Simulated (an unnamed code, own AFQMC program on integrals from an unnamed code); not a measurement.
# AlSiH (triplet): AFQMC on the coupled-cluster ladder, cc-pVDZ, part 2 of 2

unnamed code, Gaussian basis, and an in-house AFQMC program on its integrals; all values are calculated; cc-pVDZ, frozen cores. Earlier steps stand in the parts before.

## 8. CCSD(T) on UHF

Input file in.yaml:

```yaml
crystal:
  periodic: [false, false, false]
  atoms:
    - {symbol: Si, position_ang: [0.000000, 0.000000, 2.100805]}
    - {symbol: Al, position_ang: [0.000000, 0.000000, -0.252999]}
    - {symbol: H, position_ang: [0.000000, 0.000000, -1.847805]}
basis:
  gaussian: {orbitals: cc-pVDZ}
magnetization: {spin_polarized: true, initial_magnetization: 2}
correlation: {method: ccsd_t, electrons: outside_noble_gas, hamiltonian_folder: ham}
```

Command:

```
$ dft run in.yaml --threads 1 --pin off --events-out ev --progress --plain --max-ram 1843MiB
```

What it wrote:

```text
Functional definition: HF
  name "HF"
  cite "Fock, Z. Phys. 61, 126 (1930) doi:10.1007/BF01340294"
  parent pbe
  exchange = exact_x
  correlation = 0
409 factors; integrals over basis functions are off by at most 1.0e-3 eV
mean field evaluation 1: about -14458.2539 eV, gradient 5.9e0 eV
mean field evaluation 2: about -14458.2564 eV, gradient 5.9e0 eV
mean field evaluation 4: about -14458.7984 eV, gradient 7.5e-1 eV
mean field evaluation 8: about -14458.8161 eV, gradient 7.6e-3 eV
mean field evaluation 16: about -14458.8102 eV, gradient 1.7e-1 eV
mean field evaluation 32: about -14457.2273 eV, gradient 2.8e-3 eV
mean field evaluation 64: about -14456.4101 eV, gradient 6.6e-4 eV
mean field -14458.81612257 eV, -531.3516919667 hartree, gradient 9.2e-6 eV, S^2 2.026237; 2 other end points of the search recorded, 0 dependent functions left out
determinant -14458.81612257 eV, -531.3516919667 hartree, with singles and doubles -14462.81102193 eV, -531.4985018105 hartree
determinant -14457.22733834 eV, -531.2933052234 hartree, with singles and doubles -14461.12770006 eV, -531.4366408726 hartree
determinant -14455.77009300 eV, -531.2397524449 hartree, with singles and doubles -14459.29867388 eV, -531.3694254005 hartree
10 core orbitals not correlated: weight in the atoms' cores, before any rotation towards them, 1.000 or more for the frozen orbitals, at most 0.000 for the correlated occupied ones
reference -14458.81612257 eV, -531.3516919667 hartree; 5, 3 occupied and 26, 28 virtual orbitals, 409 factors
second order -3.13139787 eV of doubles, -0.00000000 eV of singles
cycle   1  -3.99505829 eV  change   -1.6e-4 eV  update   9.7e-4
cycle   2  -3.99512916 eV  change   -7.1e-5 eV  update   6.7e-4
cycle   3  -3.99515425 eV  change   -2.5e-5 eV  update   3.0e-4
cycle   4  -3.99514343 eV  change    1.1e-5 eV  update   1.1e-4
cycle   5  -3.99523941 eV  change   -9.6e-5 eV  update   3.0e-5
cycle   6  -3.99528670 eV  change   -4.7e-5 eV  update   1.2e-5
cycle   7  -3.99528610 eV  change    6.0e-7 eV  update   4.2e-6
perturbative correction -0.16806250 eV, -0.0061761831 hartree
Total energy: -14462.97947117 eV, -531.5046922058 hartree
```

Run time: 1.2 s. Hardware: 1 thread of Arm Neoverse V2, shared host; peak memory 0.25 GiB.

From the report: ⟨S²⟩ of the determinant 2.026 (pure triplet: 2.00); correlation -4.1633 eV; T1 0.028; largest double amplitude 0.07.

This run also writes the integrals to the folder ham.

## 9. CCSDT(Q) on UHF

in.yaml: that of step 8 with these lines changed.

```diff
@@ -9,2 +9,2 @@
 magnetization: {spin_polarized: true, initial_magnetization: 2}
-correlation: {method: ccsd_t, electrons: outside_noble_gas, hamiltonian_folder: ham}
+correlation: {method: ccsdt_q, electrons: outside_noble_gas}
```

Launched as before.

What it wrote:

```text
Functional definition: HF
  name "HF"
  cite "Fock, Z. Phys. 61, 126 (1930) doi:10.1007/BF01340294"
  parent pbe
  exchange = exact_x
  correlation = 0
748 factors; integrals over basis functions are off by at most 2.1e-7 eV
mean field evaluation 1: about -14458.2539 eV, gradient 5.9e0 eV
mean field evaluation 2: about -14458.2564 eV, gradient 5.9e0 eV
mean field evaluation 4: about -14458.7983 eV, gradient 7.5e-1 eV
mean field evaluation 8: about -14458.8162 eV, gradient 7.7e-3 eV
mean field evaluation 16: about -14458.7951 eV, gradient 7.5e-1 eV
mean field evaluation 32: about -14457.2274 eV, gradient 6.9e-3 eV
mean field evaluation 64: about -14456.4102 eV, gradient 4.2e-4 eV
mean field -14458.81615465 eV, -531.3516931459 hartree, gradient 2.0e-6 eV, S^2 2.026237; 3 other end points of the search recorded, 0 dependent functions left out
determinant -14458.81615465 eV, -531.3516931459 hartree, with singles and doubles -14462.81105713 eV, -531.4985031042 hartree
determinant -14457.22736605 eV, -531.2933062416 hartree, with singles and doubles -14461.12772549 eV, -531.4366418075 hartree
determinant -14456.41016709 eV, -531.2632747338 hartree, with singles and doubles -14460.20877444 eV, -531.4028709793 hartree
determinant -14455.77013216 eV, -531.2397538840 hartree, with singles and doubles -14459.29871671 eV, -531.3694269746 hartree
10 core orbitals not correlated: weight in the atoms' cores, before any rotation towards them, 1.000 or more for the frozen orbitals, at most 0.000 for the correlated occupied ones
reference -14458.81615465 eV, -531.3516931459 hartree; 5, 3 occupied and 26, 28 virtual orbitals, 748 factors
second order -3.13141489 eV of doubles, -0.00000000 eV of singles
cycle   1  -3.71753675 eV  change   -5.9e-1 eV  update   9.0e-2
cycle   2  -4.09030547 eV  change   -3.7e-1 eV  update   4.5e-2
cycle   3  -4.20173938 eV  change   -1.1e-1 eV  update   2.5e-2
cycle   4  -4.20088475 eV  change    8.5e-4 eV  update   1.0e-2
cycle   5  -4.20901987 eV  change   -8.1e-3 eV  update   4.5e-3
cycle   6  -4.20922552 eV  change   -2.1e-4 eV  update   2.0e-3
cycle   7  -4.20782417 eV  change    1.4e-3 eV  update   8.5e-4
cycle   8  -4.20845349 eV  change   -6.3e-4 eV  update   4.1e-4
cycle   9  -4.20862338 eV  change   -1.7e-4 eV  update   1.9e-4
cycle  10  -4.20836754 eV  change    2.6e-4 eV  update   1.1e-4
cycle  11  -4.20834938 eV  change    1.8e-5 eV  update   7.0e-5
cycle  12  -4.20839947 eV  change   -5.0e-5 eV  update   3.5e-5
cycle  13  -4.20843695 eV  change   -3.7e-5 eV  update   1.6e-5
cycle  14  -4.20844006 eV  change   -3.1e-6 eV  update   7.0e-6
cycle  15  -4.20843087 eV  change    9.2e-6 eV  update   3.1e-6
cycle  16  -4.20842924 eV  change    1.6e-6 eV  update   1.2e-6
cycle  17  -4.20842890 eV  change    3.5e-7 eV  update   7.0e-7
perturbative correction -0.01287391 eV, -0.0004731075 hartree
Total energy: -14463.03745746 eV, -531.5068231629 hartree
```

Run time: 6 s. Hardware: 1 thread of Arm Neoverse V2, shared host; peak memory 0.25 GiB.

From the report: ⟨S²⟩ of the determinant 2.026 (pure triplet: 2.00); correlation -4.2213 eV; T1 0.030; largest double amplitude 0.08.

## 10. Phaseless AFQMC, CISD trial on UHF

It reads the integrals that the CCSD(T) run on this determinant wrote.

Command:

```
$ afqmc ham --method phaseless --trial cisd --walkers 60 --populations 1 --least-time 40 --time-step 0.005 --steps-per-block 50 --equilibration-blocks 28 --max-blocks 300 --target-error 0.00034 --factor-cut 1e-05 --start spin_pure --seed 5045 --release-times 0.24,0.51,0.99,1.62,2.4 --release-step 0.03 --release-every 4 --taylor-order 6
```

What it wrote:

```text
orbitals 31  electrons 5 3  factors 222 of 409
reference energy -531.35169197 Eh
CCSD correlation -0.14682415 Eh in 12 cycles, weight of the determinant in the CISD state 0.8688
energy of the start -531.497854 Eh
 block  time / (1/Eh)  mean weight  energy / Eh
     1     0.250  1.0016  -531.496522
     2     0.500  1.0015  -531.496531
     3     0.750  0.9997  -531.496729
     4     1.000  1.0003  -531.498165
     5     1.250  1.0000  -531.498839
     6     1.500  1.0005  -531.499358
     7     1.750  0.9987  -531.499349
     8     2.000  1.0005  -531.500175
     9     2.250  0.9993  -531.500052
    10     2.500  0.9978  -531.501125
    13     3.250  1.0006  -531.499628
    19     4.750  0.9998  -531.503233
    25     6.250  1.0002  -531.509427
    31     7.750  1.0004  -531.509773
    37     9.250  1.0010  -531.505881
    43    10.750  1.0004  -531.503728
    49    12.250  0.9993  -531.503820
    55    13.750  0.9999  -531.503279
    61    15.250  0.9990  -531.504355
    67    16.750  1.0007  -531.502513
    73    18.250  0.9992  -531.506880
    79    19.750  0.9990  -531.501751
    85    21.250  0.9977  -531.506617
    91    22.750  0.9996  -531.498904
    97    24.250  1.0003  -531.499020
   103    25.750  0.9999  -531.501952
   109    27.250  1.0002  -531.501424
   115    28.750  1.0009  -531.508215
   121    30.250  1.0019  -531.506154
   127    31.750  1.0003  -531.508274
   133    33.250  1.0005  -531.502892
   139    34.750  0.9998  -531.504218
   145    36.250  1.0006  -531.505896
   151    37.750  0.9997  -531.505178
   157    39.250  0.9999  -531.506600
   163    40.750  0.9993  -531.507210
   169    42.250  0.9999  -531.504365
   175    43.750  1.0008  -531.508003
   181    45.250  1.0006  -531.507665
   187    46.750  1.0018  -531.503444
   193    48.250  1.0014  -531.503107
   199    49.750  0.9995  -531.504715
   205    51.250  1.0011  -531.503718
   211    52.750  0.9999  -531.501276
   217    54.250  1.0000  -531.504412
   223    55.750  1.0003  -531.506204
   229    57.250  1.0009  -531.503210
   235    58.750  0.9998  -531.507074
   241    60.250  0.9998  -531.507240
   247    61.750  1.0010  -531.501404
   253    63.250  0.9999  -531.504262
   259    64.750  1.0010  -531.507813
   265    66.250  1.0001  -531.502101
blocks merged  error / Eh  count
     1  0.000178  240
     2  0.000229  120
     4  0.000284  60
     8  0.000334  30
    16  0.000405  15
released: time / (1/Eh)  energy / Eh  error  mean overlap
  0.24  -531.505401  0.000354  0.9997
  0.51  -531.505629  0.000319  0.9883
  0.99  -531.505926  0.000323  0.9903
  1.62  -531.506385  0.000378  0.9786
  2.40  -531.506870  0.000432  0.9795
energy -531.504896 +/- 0.000334 Eh
```

Energy -14462.9850 ± 0.0091 eV. Caveats: constraint bias not in the error. The error still grows with block length (0.0077 to 0.0110 eV), so the bar may be too small.

## 11. Phaseless AFQMC, CISD trial on UHF (settings varied)

It reads the integrals that the CCSD(T) run on this determinant wrote.

Command:

```
$ afqmc ham --method phaseless --trial cisd --walkers 10 --populations 1 --least-time 40 --time-step 0.0025 --steps-per-block 5 --equilibration-blocks 800 --max-blocks 3200 --target-error 0.00068 --factor-cut 0.001 --start determinant --seed 3598 --taylor-order 4
```

What it wrote:

```text
orbitals 31  electrons 5 3  factors 146 of 409
reference energy -531.35169197 Eh
CCSD correlation -0.14681832 Eh in 12 cycles, weight of the determinant in the CISD state 0.8688
energy of the start -531.498510 Eh
 block  time / (1/Eh)  mean weight  energy / Eh
     1     0.013  1.0000  -531.498394
     2     0.025  1.0014  -531.498237
     3     0.037  0.9972  -531.497926
     4     0.050  1.0012  -531.497896
     5     0.062  1.0012  -531.497874
     6     0.075  1.0004  -531.497785
     7     0.088  0.9998  -531.497708
     8     0.100  0.9990  -531.497624
     9     0.112  1.0013  -531.497631
    10     0.125  0.9983  -531.497497
   101     1.262  1.0003  -531.498387
   201     2.513  0.9996  -531.513745
   301     3.763  0.9984  -531.501758
   401     5.012  0.9987  -531.512139
   501     6.262  0.9973  -531.510351
   601     7.512  0.9983  -531.505936
   701     8.762  1.0009  -531.493847
   801    10.012  1.0008  -531.499446
   901    11.262  0.9992  -531.517545
  1001    12.512  1.0013  -531.503159
  1101    13.762  1.0002  -531.522330
  1201    15.012  1.0000  -531.524405
  1301    16.262  0.9984  -531.526525
  1401    17.512  1.0046  -531.457600
  1501    18.762  0.9983  -531.503342
  1601    20.013  0.9988  -531.501721
  1701    21.263  1.0021  -531.509006
  1801    22.513  1.0008  -531.509969
  1901    23.763  0.9996  -531.501311
  2001    25.013  0.9997  -531.498140
  2101    26.263  1.0008  -531.506990
  2201    27.513  0.9991  -531.503299
  2301    28.763  0.9982  -531.499209
  2401    30.013  0.9998  -531.509963
  2501    31.263  0.9979  -531.505074
  2601    32.513  0.9984  -531.503062
  2701    33.763  0.9978  -531.501600
  2801    35.013  1.0016  -531.499934
  2901    36.263  0.9993  -531.503885
  3001    37.513  1.0010  -531.501179
  3101    38.763  1.0006  -531.523260
  3201    40.012  1.0066  -531.527241
  3301    41.262  1.0014  -531.504201
  3401    42.512  1.0003  -531.505445
  3501    43.762  1.0008  -531.505835
  3601    45.012  1.0005  -531.507071
  3701    46.262  0.9995  -531.505751
  3801    47.512  1.0002  -531.502508
  3901    48.762  0.9985  -531.504286
blocks merged  error / Eh  count
     1  0.000129  3200
     2  0.000178  1600
     4  0.000246  800
     8  0.000339  400
    16  0.000461  200
    32  0.000606  100
    64  0.000787  50
   128  0.000996  25
   256  0.001103  12
energy -531.505670 +/- 0.000996 Eh
```

Hardware: 1 thread of Arm Neoverse V2, shared host.

Energy -14463.0061 ± 0.0271 eV. The run doesn't count as converged. Caveats: constraint bias not in the error; error not settled.

## 12. All levels side by side

On the UHF determinant, counted from CCSDT(Q) (a yardstick, not exact):

```csv
level,energy (eV),from CCSDT(Q) (kJ/mol),statistical error (kJ/mol)
HF,-14458.8161,+407.3,
MP2,-14461.9475,+105.2,
CCSD,-14462.8114,+21.8,
CCSD(T),-14462.9795,+5.6,
CCSDT(Q),-14463.0375,0.0,
"Phaseless AFQMC, CISD trial, step 0.005, 60 walkers",-14462.9850,+5.1,0.9
```

The functionals' totals stand on their own zeros and serve differences with other points: PBE -14480.171 eV; r2SCAN -14486.355 eV; PBE0 -14481.493 eV; B3LYP -14488.952 eV; wB97M-V -14486.749 eV; B2PLYP -14481.111 eV.

## 13. Summary of results

The summary covers parts 1 to 2.

```
                                        quantity              value
                    CCSD(T) on UHF from CCSDT(Q)        +5.6 kJ/mol
Phaseless AFQMC, CISD trial on UHF from CCSDT(Q)  +5.1 ± 0.9 kJ/mol
```

In words: On UHF the phaseless walk with the CISD trial lies +5.1 kJ/mol from CCSDT(Q), 6 times its error bar. Error bars are statistical and leave out the constraint, the time step and what remains of the start.
